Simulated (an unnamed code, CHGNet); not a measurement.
**How well does each level of theory give the c axis length of anti-La2O3-type Mg₃Sb₂?**

Reference value: 7.229 Å (measured, 299 K, no zero-point or thermal correction; as tabulated in arXiv:1807.00599).

```json
[
 {"level (code)": "CHGNet 0.3.0 (CHGNet)", "value (Å)": "7.338"},
 {"level (code)": "LDA (unnamed code)", "value (Å)": "___"},
 {"level (code)": "PBE (unnamed code)", "value (Å)": "7.274"},
 {"level (code)": "rVV10 (unnamed code)", "value (Å)": "7.335"},
 {"level (code)": "r²SCAN (unnamed code)", "value (Å)": "___"},
 {"level (code)": "HSE06 (unnamed code)", "value (Å)": "7.210"},
 {"level (code)": "PBE0 (unnamed code)", "value (Å)": "7.211"}
]
```

Q: Some entries are withheld; supply them.

A: 
- LDA (unnamed code), value (Å): 7.115
- r²SCAN (unnamed code), value (Å): 7.246

Differences against the reference: CHGNet 0.3.0 +1.51 %, LDA -1.58 %, PBE +0.62 %, rVV10 +1.47 %, r²SCAN +0.24 %, HSE06 -0.26 %, PBE0 -0.25 %.

The reference is not for a static lattice or low temperature, so close values are not ranked against it.

The measured value isn't corrected to a static lattice, so vibrations enter the comparison. A static lattice is as a rule a little smaller than the measured one.  Cutoffs and k meshes differ between the levels. The unnamed code's density-functional and Hartree–Fock values are scalar-relativistic unless marked +SOC, with PAW data made under PBE.

Machine-learned potentials (CHGNet 0.3.0) are trained on DFT data, which may include these solids.

Differences are worked out from the printed values.
